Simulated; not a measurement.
# ClH2OSi+ (SMILES O[SiH+]Cl): single points off equilibrium

Aim: energy, forces and dipole at a structure displaced at random from a GFN2-xTB minimum, from CCSD(T) and from density functionals.

Computed with an electronic-structure code, Gaussian basis. Level: single points in def2-TZVPP.

Cores are frozen in the correlated methods.

### 1 Where the work starts

SMILES `O[SiH+]Cl`, 5 atoms, charge 1, spin multiplicity 1.

Atoms are counted from 1 here; the program's logs count them from 0.

Bond lengths: O1–Si2 1.575 Å, O1–H4 0.950 Å, Si2–Cl3 1.911 Å, Si2–H5 1.446 Å. Angles: Si2–O1–H4 146.3°, O1–Si2–Cl3 125.0°, O1–Si2–H5 102.6°, Cl3–Si2–H5 132.4°.

As a file:

```
O    -0.75420   -0.40200   -0.65490
Si    0.29330    0.35650    0.24400
Cl    1.63010   -0.48690    1.31870
H    -1.09470   -1.24430   -0.93290
H    -0.04620    1.74490    0.02200
```

### 2 CCSD(T)/def2-TZVPP

run/in.yaml

```yaml
crystal:
  periodic: [false, false, false]
  atoms:
    - {symbol: O, position_ang: [-0.754200, -0.402000, -0.654900]}
    - {symbol: Si, position_ang: [0.293300, 0.356500, 0.244000]}
    - {symbol: Cl, position_ang: [1.630100, -0.486900, 1.318700]}
    - {symbol: H, position_ang: [-1.094700, -1.244300, -0.932900]}
    - {symbol: H, position_ang: [-0.046200, 1.744900, 0.022000]}
basis:
  gaussian: {orbitals: def2-TZVPP}
total_charge: 1
correlation: {method: ccsd_t}
output: {forces: true}
```

No record of the launch command was kept for these runs.

Log, shortened:

```text
Functional definition: HF
  name "HF"
  cite "Fock, Z. Phys. 61, 126 (1930) doi:10.1007/BF01340294"
  parent pbe
[...]
852 factors; integrals over basis functions are off by at most 8.5e-4 eV
[...]
mean field -22430.86202705 eV, -824.3189753096 hartree, gradient 4.6e-6 eV, S^2 0.000000; 0 other end points of the search recorded, 0 dependent functions left out
11 core orbitals not correlated: weight in the atoms' cores, before any rotation towards them, 1.000 or more for the frozen orbitals, at most 0.000 for the correlated occupied ones
reference -22430.86202705 eV, -824.3189753096 hartree; 9, 9 occupied and 123, 123 virtual orbitals, 852 factors
second order -14.19286895 eV of doubles, -0.00000000 eV of singles
cycle   1  -14.50774114 eV  change   -3.1e-1 eV  update   8.2e-2
[...]
cycle  10  -14.90662998 eV  change    6.2e-6 eV  update   5.8e-6
perturbative correction -0.58391485 eV, -0.0214584751 hartree
[...]
Total energy: -22446.35257188 eV, -824.8882423323 hartree
Atom 0 at    -0.754200    -0.402000    -0.654900 Å, force     0.459769     0.826827     0.416366 eV/Å
Atom 1 at     0.293300     0.356500     0.244000 Å, force    -1.833569    -0.252483    -1.508912 eV/Å
Atom 2 at     1.630100    -0.486900     1.318700 Å, force     0.813983    -0.311895     0.660568 eV/Å
Atom 3 at    -1.094700    -1.244300    -0.932900 Å, force     0.082645    -0.657032     0.040004 eV/Å
Atom 4 at    -0.046200     1.744900     0.022000 Å, force     0.477172     0.394584     0.391973 eV/Å
Dipole moment:    -0.250234     0.078107    -0.190692 e Å
```

Run time: 31 s. Hardware: 4 threads, shared host; peak memory 1.4 GiB.

### 3 PBE0-D4/def2-TZVPP

Changes to run/in.yaml since step 2:

```diff
@@ -11,3 +11,3 @@
 total_charge: 1
-correlation: {method: ccsd_t}
-output: {forces: true}
+hamiltonian: {xc: pbe0, dispersion: d4}
+output: {forces: true, orbitals: {seedname: orbitals}}
```

The log in run was not kept; the run's report gives a total energy of -22465.633915 eV.

It took 1.1 s on 4 threads, shared host; peak memory 0.27 GiB.

### 4 wB97M-V/def2-TZVPP

Changes to run/in.yaml since step 3:

```diff
@@ -11,3 +11,3 @@
 total_charge: 1
-hamiltonian: {xc: pbe0, dispersion: d4}
-output: {forces: true, orbitals: {seedname: orbitals}}
+hamiltonian: {xc: {name: wB97M-V}}
+output: {forces: true}
```

The log in run was not kept; the run's report gives a total energy of -22473.532963 eV.

Run time: 3.3 s. Hardware: 4 threads, shared host; peak memory 0.32 GiB.

### 5 r2SCAN-D4/def2-TZVPP

Changes to run/in.yaml since step 4:

```diff
@@ -11,3 +11,3 @@
 total_charge: 1
-hamiltonian: {xc: {name: wB97M-V}}
+hamiltonian: {xc: r2scan, dispersion: d4}
 output: {forces: true}
```

The log in run was not kept; the run's report gives a total energy of -22472.707510 eV.

Wall time 1.8 s (4 threads, shared host); peak memory 0.17 GiB.

### 6 PBE-D4/def2-TZVPP

Changes to run/in.yaml since step 5:

```diff
@@ -11,3 +11,3 @@
 total_charge: 1
-hamiltonian: {xc: r2scan, dispersion: d4}
+hamiltonian: {xc: pbe, dispersion: d4}
 output: {forces: true}
```

Log, shortened:

```text
Functional definition: PBE
  name "PBE"
  cite "Perdew, Burke & Ernzerhof, Phys. Rev. Lett. 77, 3865 (1996) doi:10.1103/PhysRevLett.77.3865"
[... 1 set-up line as earlier in the session ...]
[...]
851 factors; their error is unknown
[...]
mean field -22463.87103486 eV, -825.5320339723 hartree, gradient 5.5e-5 eV, S^2 0.000000; 0 other end points of the search recorded, 0 dependent functions left out
[...]
reference -22463.87106692 eV, -825.5320351505 hartree; 20, 20 occupied and 123, 123 virtual orbitals, 851 factors
Total energy: -22463.95313403 eV, -825.5350510613 hartree
Atom 0 at    -0.754200    -0.402000    -0.654900 Å, force     0.286571     1.020150     0.263627 eV/Å
Atom 1 at     0.293300     0.356500     0.244000 Å, force    -1.513867    -0.157266    -1.245053 eV/Å
Atom 2 at     1.630100    -0.486900     1.318700 Å, force     1.015525    -0.452820     0.822730 eV/Å
Atom 3 at    -1.094700    -1.244300    -0.932900 Å, force    -0.128413    -1.086062    -0.133138 eV/Å
Atom 4 at    -0.046200     1.744900     0.022000 Å, force     0.340184     0.675997     0.291833 eV/Å
Dipole moment:    -0.261039     0.065465    -0.200361 e Å
```

Run time: 0.8 s. Hardware: 4 threads, shared host; peak memory 0.15 GiB.

### 7 HSE06-D4/def2-TZVPP

Changes to run/in.yaml since step 6:

```diff
@@ -11,3 +11,3 @@
 total_charge: 1
-hamiltonian: {xc: pbe, dispersion: d4}
+hamiltonian: {xc: hse06, dispersion: d4}
 output: {forces: true}
```

Log, shortened:

```text
Functional definition: HSE06
  name "HSE06"
  cite "Heyd, Scuseria & Ernzerhof, J. Chem. Phys. 118, 8207 (2003) doi:10.1063/1.1564060"
  cite "Krukau, Vydrov, Izmaylov & Scuseria, J. Chem. Phys. 125, 224106 (2006) doi:10.1063/1.2404663"
  cite "Heyd & Scuseria, J. Chem. Phys. 120, 7274 (2004) doi:10.1063/1.1668634"
  cite "Ernzerhof & Perdew, J. Chem. Phys. 109, 3313 (1998) doi:10.1063/1.476928"
[... 2 set-up lines as earlier in the session ...]
[...]
  # The whole range is PBE's own exchange, as in plane waves. The composition of these papers is wPBEh.
[...]
885 factors; their error is unknown
63 factors; integrals over basis functions are off by at most 6.4e-7 eV
[...]
mean field -22465.09481635 eV, -825.5770071125 hartree, gradient 2.1e-5 eV, S^2 0.000000; 0 other end points of the search recorded, 0 dependent functions left out
[...]
reference -22465.09484825 eV, -825.5770082848 hartree; 20, 20 occupied and 123, 123 virtual orbitals, 885 factors
Total energy: -22465.15916846 eV, -825.5793720090 hartree
Atom 0 at    -0.754200    -0.402000    -0.654900 Å, force     0.610376     0.876318     0.544859 eV/Å
Atom 1 at     0.293300     0.356500     0.244000 Å, force    -1.805790    -0.478604    -1.498012 eV/Å
Atom 2 at     1.630100    -0.486900     1.318700 Å, force     0.705058    -0.269992     0.572390 eV/Å
Atom 3 at    -1.094700    -1.244300    -0.932900 Å, force     0.063577    -0.637724     0.024484 eV/Å
Atom 4 at    -0.046200     1.744900     0.022000 Å, force     0.426778     0.510002     0.356279 eV/Å
Dipole moment:    -0.256044     0.082807    -0.195271 e Å
```

Wall time 1.4 s (4 threads, shared host); peak memory 0.27 GiB.

### 8 B97M-V/def2-TZVPP

Changes to run/in.yaml since step 7:

```diff
@@ -11,3 +11,3 @@
 total_charge: 1
-hamiltonian: {xc: hse06, dispersion: d4}
+hamiltonian: {xc: {name: B97M-V}}
 output: {forces: true}
```

The log in run was not kept; the run's report gives a total energy of -22469.337964 eV.

It took 3.2 s on 4 threads, shared host; peak memory 0.2 GiB.

### 9 The levels compared

| method | RMS force component (eV/Å) | RMS error against CCSD(T) (eV/Å) | angle to CCSD(T) forces (°) |
| --- | --- | --- | --- |
| CCSD(T) | 0.772 | reference | reference |
| PBE0-D4 | 0.775 | 0.098 | 7.2 |
| wB97M-V | 0.761 | 0.067 | 4.9 |
| r2SCAN-D4 | 0.770 | 0.063 | 4.7 |
| PBE-D4 | 0.768 | 0.220 | 16.4 |
| HSE06-D4 | 0.777 | 0.094 | 7.0 |
| B97M-V | 0.782 | 0.135 | 9.9 |

Energy less the free neutral atoms in their ground states at the same level (atoms from separate runs):

| method | rung | energy less atoms (eV) | from CCSD(T) (eV) |
| --- | --- | --- | --- |
| PBE-D4 | GGA | -9.383 | -0.688 |
| r2SCAN-D4 | meta-GGA | -9.255 | -0.560 |
| B97M-V | meta-GGA | -9.340 | -0.645 |
| PBE0-D4 | hybrid | -8.959 | -0.264 |
| HSE06-D4 | screened hybrid | -8.982 | -0.287 |
| wB97M-V | range-separated hybrid | -9.362 | -0.667 |
| Hartree-Fock | wavefunction | -4.790 | +3.905 |
| MP2 | wavefunction | -9.292 | -0.597 |
| CCSD | wavefunction | -8.413 | +0.282 |
| CCSD(T) | wavefunction | -8.695 | 0 |

Cost and force error (times from a shared host):

| method | time | RMS force error (eV/Å) |
| --- | --- | --- |
| CCSD(T) | 31 s | 0 |
| PBE0-D4 | 1.1 s | 0.098 |
| wB97M-V | 3.3 s | 0.067 |
| r2SCAN-D4 | 1.8 s | 0.063 |
| PBE-D4 | 0.8 s | 0.220 |
| HSE06-D4 | 1.4 s | 0.094 |
| B97M-V | 3.2 s | 0.135 |

### 10 Results

| quantity | value |
| --- | --- |
| energy less free atoms, CCSD(T)/def2-TZVPP | -8.695 eV |
| RMS force component | 0.761 to 0.782 eV/Å over the methods |
| RMS force error | PBE0-D4 0.098, wB97M-V 0.067, r2SCAN-D4 0.063, PBE-D4 0.220, HSE06-D4 0.094, B97M-V 0.135 eV/Å |
| HOMO and LUMO, PBE0-D4 | -16.32 and -8.10 eV |
| T1 diagnostic | 0.013 |

What this shows: Against CCSD(T) the functionals' energies less atoms differ by -0.688 to -0.264 eV, PBE-D4 by -0.688 eV. A larger basis would deepen the CCSD(T) value, while the functionals are nearly converged already, so the order here is not reliable. For forces r2SCAN-D4 does best and PBE-D4 worst. Frozen-core CCSD(T) forces in triple zeta carry basis errors of their own, and this is one geometry, so small gaps rank nothing.
